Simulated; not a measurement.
LiTaO$_{3}$: computed property card

LiTaO3:
```yaml
crystal:
  lattice:
    - [2.56973, 1.48364, 4.59416]
    - [-2.56973, 1.48364, 4.59416]
    - [0.00000, -2.96727, 4.59416]
  atoms:
    - { symbol: Li, position: [0.71725, 0.71725, 0.71725] }
    - { symbol: Li, position: [0.21725, 0.21725, 0.21725] }
    - { symbol: Ta, position: [0.99986, 0.99986, 0.99986] }
    - { symbol: Ta, position: [0.49986, 0.49986, 0.49986] }
    - { symbol: O, position: [0.63649, 0.88134, 0.27396] }
    - { symbol: O, position: [0.88134, 0.27396, 0.63649] }
    - { symbol: O, position: [0.27396, 0.63649, 0.88134] }
    - { symbol: O, position: [0.13649, 0.77396, 0.38134] }
    - { symbol: O, position: [0.38134, 0.13649, 0.77396] }
    - { symbol: O, position: [0.77396, 0.38134, 0.13649] }
```

Space group R3c (No. 161); conventional cell a = b = 5.139 Å, c = 13.782 Å, α = β = 90.00°, γ = 120.00°.

Method: plane-wave PAW HSE06. Structure relaxed to zero pressure with the same functional. Other levels are named where they apply.

### Cell and energy

```yaml
volume_per_atom: 10.51 Å³
density: 7.45 g/cm³
```

### Electronic structure

```yaml
band_gap: 5.40 eV (smallest direct gap 5.43 eV)
valence_band_maximum: off the standard path, at k = (0.146, 0.146, 0.177) in fractions of the reciprocal vectors
conduction_band_minimum: at Γ
Gap with spin–orbit coupling: 5.29 eV (at the special points and the edges found without it)
```

### Mechanics

```yaml
Bulk modulus (Birch–Murnaghan fit): 125 GPa
Pressure derivative B′: 6.0
```

### Charges

```yaml
bader_charges: Li +0.90, Ta +3.10 to +3.11, O -1.34 e
```

Measured values beside these (the calculation is for a static lattice, so differences also hold thermal and zero-point effects unless the basis says static lattice):

| quantity | measured | HSE06 | basis and source |
|---|---|---|---|
| gap (eV) | 3.93 | 5.40 (5.29 with spin–orbit coupling) | experimental column, as cited; temperature not stated; as given in arXiv:1204.4024 |

Symmetry was held in the HSE06 relaxation. No spin polarisation was allowed. The hybrid was solved on a coarse mesh, the path and, where they were found, the r²SCAN edge points; its band edges are the extreme levels among these. Spin–orbit coupling is left out wherever it is not named.

Potentials: the later of the program's two PAW sets.
